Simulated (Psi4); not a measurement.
# HBS (hydrogen boron sulfide) at revPBE/def2-TZVPPD

What is the vertical singlet–triplet gap of HBS (hydrogen boron sulfide) at revPBE/def2-TZVPPD? 

The calculation is run with Psi4 1.11.

2 further runs of the same task are left out: 2 set aside as unsound or not needed.

**The experiment to reproduce.**

NIST CCCBDB quotes, for the gas: dipole moment 1.3 D.

The results are compared with them further down.

### 1 The structure to begin with

HBS: 3 atoms, total charge 0, spin state singlet. As SMILES, `B=S`. The coordinates come from a PBE0-D4/def2-TZVP relaxation.

Bond lengths: B1–S2 1.598 Å, B1–H3 1.175 Å. Angles: S2–B1–H3 180.0°.

### 2 The energy at revPBE/def2-TZVPPD

calc.inp

```
memory 2.2 GB

molecule {
  B     -0.038660    -0.014560     0.134750
  S      0.399170     0.147640    -1.393290
  H     -0.360510    -0.133080     1.258530
  units angstrom
  symmetry c1
}

set {
  basis                def2-TZVPPD
  reference            rks
  puream               true
  e_convergence        1e-09
  d_convergence        1e-08
  scf_type             pk
  dft_radial_points    99
  dft_spherical_points 590
}

result, w = energy("revpbe", return_wfn=True)
print_variables()
```

Started as:

```bash
$ psi4 -n 1 calc.inp calc.out
```

calc.out:

```text
[...]
  Running in c1 symmetry.
[...]
  Nuclear repulsion =   31.801084826958359
[...]
  Multiplicity = 1
[...]
  Nalpha       = 11
  Nbeta        = 11
[...]
    Number of basis functions: 105
[...]
   @RKS iter   1:  -423.41518504464943   -2.04682e-01   5.75556e-03 ADIIS/DIIS
[...]
   @RKS iter  10:  -423.59336087964584   -9.54969e-12   4.62371e-09 DIIS
[...]
    Orbital Energies [Eh]
    ---------------------
    Doubly Occupied:
       1A    -88.060889     2A     -7.678124     3A     -6.568358
       4A     -5.689642     5A     -5.689642     6A     -5.689498
       7A     -0.665409     8A     -0.433915     9A     -0.342472
      10A     -0.271114    11A     -0.271114
[...]
  @RKS Final Energy:  -423.59336087964584
   => Energetics <=
    Nuclear Repulsion Energy =             31.8010848269583590
    One-Electron Energy =                -646.6488832701355705
    Two-Electron Energy =                 221.2622574080239133
    DFT Exchange-Correlation Energy =     -30.0078198444925341
    Empirical Dispersion Energy =           0.0000000000000000
    VV10 Nonlocal Energy =                  0.0000000000000000
    Total Energy =                       -423.5933608796458429
[...]
 Multipole Moments:
 ------------------------------------------------------------------------------------
     Multipole            Electronic (a.u.)      Nuclear  (a.u.)        Total (a.u.)
 ------------------------------------------------------------------------------------
 L = 1.  Multiply by 2.5417464519 to convert [e a0] to [Debye]
 Dipole X            :          0.5762234           -1.0652455           -0.4890221
 Dipole Y            :          0.0591169           -0.1098397           -0.0507228
 Dipole Z            :          0.0000000            0.0000000            0.0000000
 Magnitude           :                                                    0.4916456
[...]
```

Run time: 8.7 s. Hardware: 1 thread of AMD EPYC 7R43 (Zen 3), shared host; peak memory 0.9 GiB.

### 3 The triplet: energy and forces at U-revPBE/def2-TZVPPD

bhs.inp

```
memory 2.2 GB

molecule {
  0 3
  B     -0.038660    -0.014560     0.134750
  S      0.399170     0.147640    -1.393290
  H     -0.360510    -0.133080     1.258530
  symmetry c1
}

set {
  basis def2-TZVPPD
  reference uks
  puream true
  e_convergence 1e-09
  d_convergence 1e-08
  scf_type pk
  dft_radial_points 99
  dft_spherical_points 590
  maxiter 100
}

energy_value, wavefunction = gradient('revpbe', return_wfn=True)
oeprop(wavefunction, 'LOWDIN_CHARGES', 'DIPOLE', 'WIBERG_LOWDIN_INDICES')
```

Started as:

```bash
$ psi4 bhs.inp bhs.out -n 1
```

bhs.out:

```text
[...]
  Running in c1 symmetry.
[...]
  Nuclear repulsion =   31.801084826958359
[...]
  Multiplicity = 3
[...]
  Nalpha       = 12
  Nbeta        = 10
[...]
    Number of basis functions: 105
[...]
   @UKS iter   1:  -423.21866058761196   -8.15721e-03   5.61562e-03 DIIS/ADIIS
[...]
   @UKS iter  14:  -423.42749529061746   -6.08225e-12   6.98090e-09 DIIS
[...]
   @S^2 Observed:                2.009392699E+00
[...]
    Orbital Energies [Eh]
    ---------------------
    Alpha Occupied:
       1A    -88.116875     2A     -7.731648     3A     -6.536677
       4A     -5.753006     5A     -5.740479     6A     -5.739436
       7A     -0.722839     8A     -0.428883     9A     -0.358627
      10A     -0.343147    11A     -0.304812    12A     -0.114796
    Alpha Virtual:
      13A     -0.081855    14A     -0.017301    15A      0.007895
      16A      0.015521    17A      0.022038    18A      0.035609
      19A      0.070391    20A      0.075589    21A      0.078075
      22A      0.106476    23A      0.116035    24A      0.127925
      25A      0.148803    26A      0.163402    27A      0.168526
[...]
  @UKS Final Energy:  -423.42749529061746
   => Energetics <=
    Nuclear Repulsion Energy =             31.8010848269583590
    One-Electron Energy =                -645.8244049034319687
    Two-Electron Energy =                 220.6319383295922592
    DFT Exchange-Correlation Energy =     -30.0361135437360574
    Empirical Dispersion Energy =           0.0000000000000000
    VV10 Nonlocal Energy =                  0.0000000000000000
    Total Energy =                       -423.4274952906174576
[...]
  -Total Gradient:
     Atom            X                  Y                   Z
    ------   -----------------  -----------------  -----------------
       1        0.124286860350     0.012884069924     0.000038205525
       2       -0.125477390622    -0.013016783539    -0.000016192120
       3        0.001187645133     0.000132393654    -0.000022013755
[...]
 Multipole Moments:
 ------------------------------------------------------------------------------------
     Multipole            Electronic (a.u.)      Nuclear  (a.u.)        Total (a.u.)
 ------------------------------------------------------------------------------------
 L = 1.  Multiply by 2.5417464519 to convert [e a0] to [Debye]
 Dipole X            :          1.2555977           -1.0652455            0.1903521
 Dipole Y            :          0.1296100           -0.1098397            0.0197703
 Dipole Z            :          0.0001613            0.0000000            0.0001613
 Magnitude           :                                                    0.1913761
[...]
```

Run time: 23 s. Hardware: 1 thread of AMD EPYC 7R43 (Zen 3), shared host; peak memory 0.9 GiB.

### 4 Summary of results

Level: revPBE/def2-TZVPPD.

| quantity | value |
| --- | --- |
| singlet: total energy | -423.59336 Eh |
| singlet: dipole moment | 1.25 D |
| singlet: HOMO energy | -7.38 eV |
| singlet: LUMO energy | -2.10 eV |
| singlet: HOMO–LUMO gap | 5.28 eV |
| triplet: total energy | -423.42750 Eh |
| triplet: dipole moment | 0.49 D |
| triplet: HOMO energy (highest over α and β) | -3.12 eV |
| triplet: ⟨S²⟩ | 2.009 |
| triplet: largest force on an atom | 6.487 eV/Å |
| vertical energy of the triplet above the singlet | 4.513 eV |

**Reading.** At this shape the triplet lies 4.51 eV (435 kJ/mol) above the singlet. At revPBE/def2-TZVPPD: The measured dipole moment is 1.30 D (NIST CCCBDB); the computed value is 0.05 D (4 %) too low.
